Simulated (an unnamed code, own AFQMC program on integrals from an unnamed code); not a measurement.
**CO+ (quartet): quantum Monte Carlo beside coupled cluster, cc-pVTZ**

How near does AFQMC come to the top of the ladder for CO+ (quartet)?

Method: cc-pVTZ, frozen cores; program: unnamed code, Gaussian basis, and an in-house AFQMC program on its integrals; all values are calculated.

The runs, in order: PBE (unrestricted); r2SCAN (unrestricted); PBE0 (unrestricted); B3LYP (unrestricted); wB97M-V (unrestricted); B2PLYP (unrestricted); CCSD(T) on UHF; CCSDT(Q) on UHF; CCSD(T) on UHF; CCSD(T) on UHF; Phaseless AFQMC, CISD trial on UHF; Phaseless AFQMC, single-determinant trial on UHF.

1 further run of the same task is left out (it didn't finish).

### 1 The geometry

The geometry is a PBE0/def2-TZVP stationary point (not a proven minimum) of the parent state, kept for this charge and spin.

2 atoms, charge 1, spin multiplicity 4.

Atoms are counted from 1 here; the program's logs count them from 0.

Bond lengths: O1–C2 1.196 Å.

### 2 PBE (unrestricted)

Contents of in.yaml:

```yaml
crystal:
  periodic: [false, false, false]
  atoms:
    - {symbol: O, position_ang: [0.000000, 0.000000, 0.000000]}
    - {symbol: C, position_ang: [0.000000, 0.000000, 1.195530]}
basis:
  gaussian: {orbitals: cc-pVTZ}
total_charge: 1
magnetization: {spin_polarized: true, initial_magnetization: 3}
hamiltonian: {xc: {name: PBE}}
output: {orbitals: {seedname: orbitals}}
```

Run with:

```bash
$ dft run in.yaml --threads 1 --pin off --events-out ev --progress --plain --max-ram 5632MiB --backend cpu
```

Output:

```text
Functional definition: PBE
  name "PBE"
  cite "Perdew, Burke & Ernzerhof, Phys. Rev. Lett. 77, 3865 (1996) doi:10.1103/PhysRevLett.77.3865"
  parent pbe
  parameter kappa = 0.804
  parameter beta = 0.06672455060314922
  exchange = pbe_x(kappa = kappa, mu = beta*pi^2/3)
  correlation = pbe_c(beta = beta)
331 factors; their error is unknown
mean field evaluation 1: about -3053.1434 eV, gradient 4.7e1 eV
mean field evaluation 2: about -3005.8270 eV, gradient 1.1e2 eV
mean field evaluation 4: about -3058.2056 eV, gradient 1.9e1 eV
mean field evaluation 8: about -3060.4543 eV, gradient 4.8e0 eV
mean field evaluation 16: about -3060.6706 eV, gradient 1.7e-1 eV
mean field evaluation 32: about -3060.4637 eV, gradient 8.3e0 eV
mean field evaluation 64: about -3060.6824 eV, gradient 1.5e-3 eV
mean field -3060.67062568 eV, -112.4775708965 hartree, gradient 2.3e-5 eV, S^2 3.756855; 8 other end points of the search recorded, 0 dependent functions left out
reference -3060.67064553 eV, -112.4775716263 hartree; 8, 5 occupied and 52, 55 virtual orbitals, 331 factors
Total energy: -3060.67064553 eV, -112.4775716263 hartree
```

It took 2.3 s on 1 thread of AMD EPYC 7R13 (Zen 3), shared host; peak memory 1.6 GiB.

From the report: ⟨S²⟩ of the determinant 3.757 (pure quartet: 3.75).

### 3 r2SCAN (unrestricted)

in.yaml: that of step 2 with these lines changed.

```diff
@@ -9,3 +9,2 @@
 magnetization: {spin_polarized: true, initial_magnetization: 3}
-hamiltonian: {xc: {name: PBE}}
-output: {orbitals: {seedname: orbitals}}
+hamiltonian: {xc: {name: r2SCAN}}
```

Same command.

Output:

```text
Functional definition: r2SCAN
  name "r2SCAN"
  cite "Furness, Kaplan, Ning, Perdew & Sun, J. Phys. Chem. Lett. 11, 8208 (2020) doi:10.1021/acs.jpclett.0c02405"
  cite "Furness, Kaplan, Ning, Perdew & Sun, J. Phys. Chem. Lett. 11, 9248 (2020) doi:10.1021/acs.jpclett.0c03077"
  parent r2scan
  parameter k0 = 0.174
  parameter k1 = 0.065
  parameter a1 = 4.9479
  exchange = r2scan_x(k0 = k0, k1 = k1, a1 = a1)
  correlation = r2scan_c
331 factors; their error is unknown
mean field evaluation 1: about -3056.5132 eV, gradient 4.3e1 eV
mean field evaluation 2: about -3029.6271 eV, gradient 8.7e1 eV
mean field evaluation 4: about -3062.8741 eV, gradient 3.3e0 eV
mean field evaluation 8: about -3062.9238 eV, gradient 6.2e-2 eV
mean field evaluation 16: about -3062.9110 eV, gradient 3.7e-5 eV
mean field evaluation 32: about -3061.9783 eV, gradient 1.1e-5 eV
mean field -3062.91102546 eV, -112.5599040701 hartree, gradient 8.1e-5 eV, S^2 3.760458; 3 other end points of the search recorded, 0 dependent functions left out
reference -3062.91103136 eV, -112.5599042869 hartree; 8, 5 occupied and 52, 55 virtual orbitals, 331 factors
Total energy: -3062.91103136 eV, -112.5599042869 hartree
```

Run time: 2 s. Hardware: 1 thread of AMD EPYC 7R13 (Zen 3), shared host; peak memory 1.6 GiB.

From the report: ⟨S²⟩ of the determinant 3.760 (pure quartet: 3.75).

### 4 PBE0 (unrestricted)

in.yaml: that of step 3 with these lines changed.

```diff
@@ -9,2 +9,3 @@
 magnetization: {spin_polarized: true, initial_magnetization: 3}
-hamiltonian: {xc: {name: r2SCAN}}
+hamiltonian: {xc: {name: PBE0}}
+output: {orbitals: {seedname: orbitals}}
```

Same command.

Output:

```text
Functional definition: PBE0
  name "PBE0"
  cite "Adamo & Barone, J. Chem. Phys. 110, 6158 (1999) doi:10.1063/1.478522"
  cite "Perdew, Burke & Ernzerhof, Phys. Rev. Lett. 77, 3865 (1996) doi:10.1103/PhysRevLett.77.3865"
  parent pbe
  parameter a = 0.25
  parameter kappa = 0.804
  parameter beta = 0.06672455060314922
  exchange = (1 - a)*pbe_x(kappa = kappa, mu = beta*pi^2/3) + a*exact_x
  correlation = pbe_c(beta = beta)
340 factors; their error is unknown
mean field evaluation 1: about -3055.3253 eV, gradient 3.9e1 eV
mean field evaluation 2: about -3045.1578 eV, gradient 6.3e1 eV
mean field evaluation 4: about -3059.9925 eV, gradient 1.1e0 eV
mean field evaluation 8: about -3059.9994 eV, gradient 1.7e-2 eV
mean field evaluation 16: about -3059.9994 eV, gradient 2.6e-3 eV
mean field evaluation 32: about -3059.9994 eV, gradient 1.4e-3 eV
mean field -3060.85513838 eV, -112.4843516133 hartree, gradient 5.7e-6 eV, S^2 3.758165; 2 other end points of the search recorded, 0 dependent functions left out
reference -3060.85515316 eV, -112.4843521566 hartree; 8, 5 occupied and 52, 55 virtual orbitals, 340 factors
Total energy: -3060.85515316 eV, -112.4843521566 hartree
```

It took 1.1 s on 1 thread of AMD EPYC 7R13 (Zen 3), shared host; peak memory 1.6 GiB.

From the report: ⟨S²⟩ of the determinant 3.758 (pure quartet: 3.75).

### 5 B3LYP (unrestricted)

in.yaml: that of step 4 with these lines changed.

```diff
@@ -9,3 +9,2 @@
 magnetization: {spin_polarized: true, initial_magnetization: 3}
-hamiltonian: {xc: {name: PBE0}}
-output: {orbitals: {seedname: orbitals}}
+hamiltonian: {xc: {name: B3LYP}}
```

The command is unchanged.

Output:

```text
Functional definition: B3LYP
  name "B3LYP"
  cite "Stephens, Devlin, Chabalowski & Frisch, J. Phys. Chem. 98, 11623 (1994) doi:10.1021/j100096a001"
  cite "Becke, Phys. Rev. A 38, 3098 (1988) doi:10.1103/PhysRevA.38.3098"
  cite "Lee, Yang & Parr, Phys. Rev. B 37, 785 (1988) doi:10.1103/PhysRevB.37.785"
  cite "Vosko, Wilk & Nusair, Can. J. Phys. 58, 1200 (1980) doi:10.1139/p80-159"
  parameter a0 = 0.2
  parameter ax = 0.72
  parameter ac = 0.81
  exchange = (1 - a0 - ax)*slater_x + ax*b88_x + a0*exact_x
  correlation = (1 - ac)*vwn_rpa_c + ac*lyp_c
331 factors; their error is unknown
mean field evaluation 1: about -3057.8740 eV, gradient 4.2e1 eV
mean field evaluation 2: about -3039.7138 eV, gradient 7.7e1 eV
mean field evaluation 4: about -3063.2581 eV, gradient 1.5e0 eV
mean field evaluation 8: about -3063.2661 eV, gradient 1.7e-2 eV
mean field evaluation 16: about -3063.7737 eV, gradient 4.4e0 eV
mean field evaluation 32: about -3063.2661 eV, gradient 2.2e-5 eV
mean field -3064.05276330 eV, -112.6018621619 hartree, gradient 5.8e-6 eV, S^2 3.754603; 2 other end points of the search recorded, 0 dependent functions left out
reference -3064.05289728 eV, -112.6018670853 hartree; 8, 5 occupied and 52, 55 virtual orbitals, 331 factors
Total energy: -3064.05289728 eV, -112.6018670853 hartree
```

Wall time 1.1 s (1 thread of AMD EPYC 7R13 (Zen 3), shared host); peak memory 1.6 GiB.

From the report: ⟨S²⟩ of the determinant 3.755 (pure quartet: 3.75).

### 6 wB97M-V (unrestricted)

in.yaml: that of step 5 with these lines changed.

```diff
@@ -9,2 +9,3 @@
 magnetization: {spin_polarized: true, initial_magnetization: 3}
-hamiltonian: {xc: {name: B3LYP}}
+hamiltonian: {xc: {name: wB97M-V}}
+output: {orbitals: {seedname: orbitals}}
```

Same command.

Output:

```text
Functional definition: wB97M-V
  name "wB97M-V"
  cite "Mardirossian & Head-Gordon, J. Chem. Phys. 144, 214110 (2016) doi:10.1063/1.4952647"
  cite "Becke, J. Chem. Phys. 107, 8554 (1997) doi:10.1063/1.475007"
  cite "Vydrov & Van Voorhis, J. Chem. Phys. 133, 244103 (2010) doi:10.1063/1.3521275"
  # Of w^i u^j: cxij and so on, Table III.
  parameter omega = 0.3/bohr
  parameter cx = 0.15
  parameter cx01 = 1.007
  parameter cx10 = 0.259
  parameter css00 = 0.443
  parameter css04 = -1.437
  parameter css10 = -4.535
  parameter css20 = -3.390
  parameter css43 = 4.278
  parameter cos00 = 1.000
  parameter cos10 = 1.358
  parameter cos20 = 2.924
  parameter cos21 = -8.812
  parameter cos60 = -1.390
  parameter cos61 = 9.142
  parameter b = 6.0
  parameter c = 0.01
  gx(w, u) = 1 - cx + cx01*u + cx10*w
  gss(w, u) = css00 + css04*u^4 + css10*w + css20*w^2 + css43*w^4*u^3
  gos(w, u) = cos00 + cos10*w + (cos20 + cos21*u)*w^2 + (cos60 + cos61*u)*w^6
  exchange = spin_sum(e_x_unif_sr(omega)*gx(b97_w, b97_u_x)) + cx*exact_x_sr(omega) + exact_x_lr(omega)
  correlation = spin_sum(e_c_pw_mod_same_spin*gss(b97_w, b97_u_same))
      + integral(e_c_pw_mod_opposite_spin*gos(b97_w_opposite, b97_u_opposite)) + vv10(b, c)
331 factors; their error is unknown
66 factors; integrals over basis functions are off by at most 2.9e-5 eV
mean field evaluation 1: about -3058.8103 eV, gradient 3.5e1 eV
mean field evaluation 2: about -3058.1068 eV, gradient 3.7e1 eV
mean field evaluation 4: about -3062.4943 eV, gradient 7.3e-1 eV
mean field evaluation 8: about -3062.5026 eV, gradient 2.8e-2 eV
mean field evaluation 16: about -3062.5026 eV, gradient 1.0e-5 eV
mean field evaluation 32: about -3062.5026 eV, gradient 5.6e-5 eV
mean field -3063.18063511 eV, -112.5698120419 hartree, gradient 1.4e-5 eV, S^2 3.755361; 3 other end points of the search recorded, 0 dependent functions left out
reference -3063.18065475 eV, -112.5698127635 hartree; 8, 5 occupied and 52, 55 virtual orbitals, 331 factors
Total energy: -3063.18065475 eV, -112.5698127635 hartree
```

Wall time 3.1 s (1 thread of AMD EPYC 7R13 (Zen 3), shared host); peak memory 1.6 GiB.

From the report: ⟨S²⟩ of the determinant 3.755 (pure quartet: 3.75).

### 7 B2PLYP (unrestricted)

in.yaml: that of step 6 with these lines changed.

```diff
@@ -9,3 +9,3 @@
 magnetization: {spin_polarized: true, initial_magnetization: 3}
-hamiltonian: {xc: {name: wB97M-V}}
-output: {orbitals: {seedname: orbitals}}
+hamiltonian: {xc: {name: B2PLYP}}
+correlation: {electrons: outside_noble_gas}
```

Launched as before.

Output:

```text
Functional definition: B2PLYP
  name "B2PLYP"
  cite "Grimme, J. Chem. Phys. 124, 034108 (2006) doi:10.1063/1.2148954"
  cite "Becke, Phys. Rev. A 38, 3098 (1988) doi:10.1103/PhysRevA.38.3098"
  cite "Lee, Yang & Parr, Phys. Rev. B 37, 785 (1988) doi:10.1103/PhysRevB.37.785"
  parameter a = 0.53
  parameter c = 0.27
  exchange = (1 - a)*b88_x + a*exact_x
  correlation = (1 - c)*lyp_c + c*(mp2_os + mp2_ss)
364 factors; integrals over basis functions are off by at most 1.2e-3 eV
mean field evaluation 1: about -3055.6609 eV, gradient 3.3e1 eV
mean field evaluation 2: about -3055.6606 eV, gradient 3.3e1 eV
mean field evaluation 4: about -3059.0187 eV, gradient 3.8e0 eV
mean field evaluation 8: about -3059.0988 eV, gradient 8.7e-2 eV
mean field evaluation 16: about -3059.0990 eV, gradient 7.3e-5 eV
mean field evaluation 32: about -3055.6609 eV, gradient 3.3e1 eV
mean field -3059.90397921 eV, -112.4493971584 hartree, gradient 1.4e-6 eV, S^2 3.756843; 4 other end points of the search recorded, 0 dependent functions left out
2 core orbitals not correlated: weight in the atoms' cores, before any rotation towards them, 1.000 or more for the frozen orbitals, at most 0.000 for the correlated occupied ones
reference -3059.90406313 eV, -112.4494002427 hartree; 6, 3 occupied and 52, 55 virtual orbitals, 364 factors
second order -7.91998601 eV of doubles, -0.00000000 eV of singles
Total energy: -3062.04245936 eV, -112.5279848544 hartree
```

Run time: 1.5 s. Hardware: 1 thread of AMD EPYC 7R13 (Zen 3), shared host; peak memory 1.6 GiB.

From the report: ⟨S²⟩ of the determinant 3.757 (pure quartet: 3.75).

### 8 CCSD(T) on UHF

in.yaml: that of step 7 with these lines changed.

```diff
@@ -9,3 +9,2 @@
 magnetization: {spin_polarized: true, initial_magnetization: 3}
-hamiltonian: {xc: {name: B2PLYP}}
-correlation: {electrons: outside_noble_gas}
+correlation: {method: ccsd_t, electrons: outside_noble_gas, hamiltonian_folder: ham}
```

Run with:

```bash
$ dft run in.yaml --threads 1 --pin off --events-out ev --progress --plain --max-ram 16896MiB --backend cuda --devices 0, --max-vram 18GiB
```

Output:

```text
Functional definition: HF
  name "HF"
  cite "Fock, Z. Phys. 61, 126 (1930) doi:10.1007/BF01340294"
  parent pbe
  exchange = exact_x
  correlation = 0
364 factors; integrals over basis functions are off by at most 1.2e-3 eV
mean field evaluation 1: about -3048.0645 eV, gradient 2.4e1 eV
mean field evaluation 2: about -3048.0676 eV, gradient 2.4e1 eV
mean field evaluation 4: about -3050.3545 eV, gradient 3.3e0 eV
mean field evaluation 8: about -3050.5178 eV, gradient 1.6e-1 eV
mean field evaluation 16: about -3051.3657 eV, gradient 8.6e-1 eV
mean field evaluation 32: about -3050.5148 eV, gradient 2.1e-1 eV
mean field evaluation 64: about -3050.5184 eV, gradient 2.1e-4 eV
mean field evaluation 96: about -3051.3666 eV, gradient 1.0e-3 eV
mean field evaluation 128: about -3050.5192 eV, gradient 1.9e-2 eV
mean field evaluation 160: about -3051.3643 eV, gradient 2.5e-1 eV
mean field evaluation 192: about -3050.5178 eV, gradient 1.5e-1 eV
mean field evaluation 224: about -3047.5358 eV, gradient 3.8e-4 eV
mean field evaluation 256: about -3051.3603 eV, gradient 3.6e-1 eV
mean field evaluation 288: about -3047.4500 eV, gradient 1.4e-4 eV
mean field evaluation 320: about -3047.5344 eV, gradient 1.7e-1 eV
mean field evaluation 352: about -3050.4785 eV, gradient 1.5e0 eV
mean field evaluation 384: about -3047.4500 eV, gradient 4.4e-3 eV
mean field evaluation 416: about -3047.5335 eV, gradient 2.4e-1 eV
mean field -3051.36655370 eV, -112.1356525578 hartree, gradient 1.4e-6 eV, S^2 3.766664; 9 other end points of the search recorded, 0 dependent functions left out
determinant -3051.36655370 eV, -112.1356525578 hartree, with singles and doubles -3058.39939591 eV, -112.3941047421 hartree
determinant -3050.51843207 eV, -112.1044846628 hartree, with singles and doubles -3057.48014202 eV, -112.3603227849 hartree
2 core orbitals not correlated: weight in the atoms' cores, before any rotation towards them, 1.000 or more for the frozen orbitals, at most 0.000 for the correlated occupied ones
reference -3051.36655370 eV, -112.1356525578 hartree; 6, 3 occupied and 52, 55 virtual orbitals, 364 factors
second order -6.43760350 eV of doubles, -0.00000000 eV of singles
cycle   1  -7.01252022 eV  change   -8.1e-1 eV  update   2.2e-2
cycle   2  -7.04676369 eV  change   -3.4e-2 eV  update   7.4e-3
cycle   3  -7.05115107 eV  change   -4.4e-3 eV  update   4.4e-3
cycle   4  -7.05806487 eV  change   -6.9e-3 eV  update   3.1e-3
cycle   5  -7.06354433 eV  change   -5.5e-3 eV  update   2.2e-3
cycle   6  -7.06684668 eV  change   -3.3e-3 eV  update   1.4e-3
cycle   7  -7.06849760 eV  change   -1.7e-3 eV  update   7.5e-4
cycle   8  -7.06899931 eV  change   -5.0e-4 eV  update   3.5e-4
cycle   9  -7.06916080 eV  change   -1.6e-4 eV  update   1.5e-4
cycle  10  -7.06922771 eV  change   -6.7e-5 eV  update   7.1e-5
cycle  11  -7.06924433 eV  change   -1.7e-5 eV  update   2.5e-5
cycle  12  -7.06923846 eV  change    5.9e-6 eV  update   1.2e-5
cycle  13  -7.06923534 eV  change    3.1e-6 eV  update   5.7e-6
perturbative correction -0.32731322 eV, -0.0120285388 hartree
Total energy: -3058.76310225 eV, -112.4074707038 hartree
```

It took 14 s on 1 × NVIDIA H100 80GB HBM3 with 1 thread of AMD EPYC 7R13 (Zen 3), shared host; peak host memory 1.6 GiB.

From the report: ⟨S²⟩ of the determinant 3.767 (pure quartet: 3.75); correlation -7.3965 eV; T1 0.024; largest double amplitude 0.14.

This run also writes the integrals to the folder ham.

### 9 CCSDT(Q) on UHF

in.yaml: that of step 8 with these lines changed.

```diff
@@ -9,2 +9,2 @@
 magnetization: {spin_polarized: true, initial_magnetization: 3}
-correlation: {method: ccsd_t, electrons: outside_noble_gas, hamiltonian_folder: ham}
+correlation: {method: ccsdt_q, electrons: outside_noble_gas}
```

The command is unchanged.

Output:

```text
Functional definition: HF
  name "HF"
  cite "Fock, Z. Phys. 61, 126 (1930) doi:10.1007/BF01340294"
  parent pbe
  exchange = exact_x
  correlation = 0
723 factors; integrals over basis functions are off by at most 2.2e-7 eV
mean field evaluation 1: about -3048.0651 eV, gradient 2.4e1 eV
mean field evaluation 2: about -3048.0676 eV, gradient 2.4e1 eV
mean field evaluation 4: about -3050.3546 eV, gradient 3.3e0 eV
mean field evaluation 8: about -3050.5178 eV, gradient 1.6e-1 eV
mean field evaluation 16: about -3051.3658 eV, gradient 8.6e-1 eV
mean field evaluation 32: about -3048.0651 eV, gradient 2.4e1 eV
mean field evaluation 64: about -3050.5184 eV, gradient 2.9e-6 eV
mean field evaluation 96: about -3051.3666 eV, gradient 4.9e-4 eV
mean field evaluation 128: about -3050.4919 eV, gradient 1.8e0 eV
mean field evaluation 160: about -3050.5184 eV, gradient 5.0e-3 eV
mean field evaluation 192: about -3047.4500 eV, gradient 7.0e-4 eV
mean field evaluation 224: about -3051.3515 eV, gradient 6.5e-1 eV
mean field evaluation 256: about -3050.5184 eV, gradient 6.7e-3 eV
mean field evaluation 288: about -3047.5311 eV, gradient 3.1e-1 eV
mean field evaluation 320: about -3051.1548 eV, gradient 2.7e0 eV
mean field evaluation 352: about -3051.3665 eV, gradient 2.6e-2 eV
mean field evaluation 384: about -3047.3410 eV, gradient 2.7e0 eV
mean field -3051.36656564 eV, -112.1356529967 hartree, gradient 1.5e-6 eV, S^2 3.766664; 8 other end points of the search recorded, 0 dependent functions left out
determinant -3051.36656564 eV, -112.1356529967 hartree, with singles and doubles -3058.40150901 eV, -112.3941823972 hartree
determinant -3050.51844416 eV, -112.1044851071 hartree, with singles and doubles -3057.47749772 eV, -112.3602256086 hartree
2 core orbitals not correlated: weight in the atoms' cores, before any rotation towards them, 1.000 or more for the frozen orbitals, at most 0.000 for the correlated occupied ones
reference -3051.36656564 eV, -112.1356529967 hartree; 6, 3 occupied and 52, 55 virtual orbitals, 723 factors
second order -6.43761538 eV of doubles, -0.00000000 eV of singles
cycle   1  -6.71538258 eV  change   -2.8e-1 eV  update   7.4e-2
cycle   2  -7.04730015 eV  change   -3.3e-1 eV  update   3.9e-2
cycle   3  -7.32802954 eV  change   -2.8e-1 eV  update   2.8e-2
cycle   4  -7.29955061 eV  change    2.8e-2 eV  update   1.7e-2
cycle   5  -7.30295090 eV  change   -3.4e-3 eV  update   1.6e-2
cycle   6  -7.33497926 eV  change   -3.2e-2 eV  update   1.5e-2
cycle   7  -7.38238903 eV  change   -4.7e-2 eV  update   1.4e-2
cycle   8  -7.46216062 eV  change   -8.0e-2 eV  update   1.4e-2
cycle   9  -7.64777864 eV  change   -1.9e-1 eV  update   1.2e-2
cycle  10  -7.68269200 eV  change   -3.5e-2 eV  update   6.2e-3
cycle  11  -7.72191146 eV  change   -3.9e-2 eV  update   3.6e-3
cycle  12  -7.72942840 eV  change   -7.5e-3 eV  update   2.0e-3
cycle  13  -7.73462995 eV  change   -5.2e-3 eV  update   1.2e-3
cycle  14  -7.73253093 eV  change    2.1e-3 eV  update   6.0e-4
cycle  15  -7.73585062 eV  change   -3.3e-3 eV  update   3.2e-4
cycle  16  -7.73433280 eV  change    1.5e-3 eV  update   1.7e-4
cycle  17  -7.73433140 eV  change    1.4e-6 eV  update   1.0e-4
cycle  18  -7.73462881 eV  change   -3.0e-4 eV  update   6.0e-5
cycle  19  -7.73468831 eV  change   -6.0e-5 eV  update   3.6e-5
cycle  20  -7.73471437 eV  change   -2.6e-5 eV  update   1.5e-5
cycle  21  -7.73470068 eV  change    1.4e-5 eV  update   9.1e-6
cycle  22  -7.73470774 eV  change   -7.1e-6 eV  update   4.8e-6
cycle  23  -7.73471065 eV  change   -2.9e-6 eV  update   1.5e-6
cycle  24  -7.73471146 eV  change   -8.1e-7 eV  update   7.9e-7
cycle  25  -7.73471372 eV  change   -2.3e-6 eV  update   4.7e-7
cycle  26  -7.73471321 eV  change    5.1e-7 eV  update   3.1e-7
cycle  27  -7.73471310 eV  change    1.1e-7 eV  update   1.9e-7
perturbative correction -0.12052072 eV, -0.0044290546 hartree
WARN: these amplitudes may be one of several solutions (largest doubles amplitude 0.81, level shift 0.00 eV)
Total energy: -3059.22179946 eV, -112.4243275151 hartree
```

It took 20 s on 1 × NVIDIA H100 80GB HBM3 with 1 thread of AMD EPYC 7R13 (Zen 3), shared host; peak host memory 1.6 GiB.

From the report: ⟨S²⟩ of the determinant 3.767 (pure quartet: 3.75); correlation -7.8552 eV; T1 0.029; largest double amplitude 0.81. The report flags that the cluster equations may have other roots.

(Continued in part 2 of 2.)
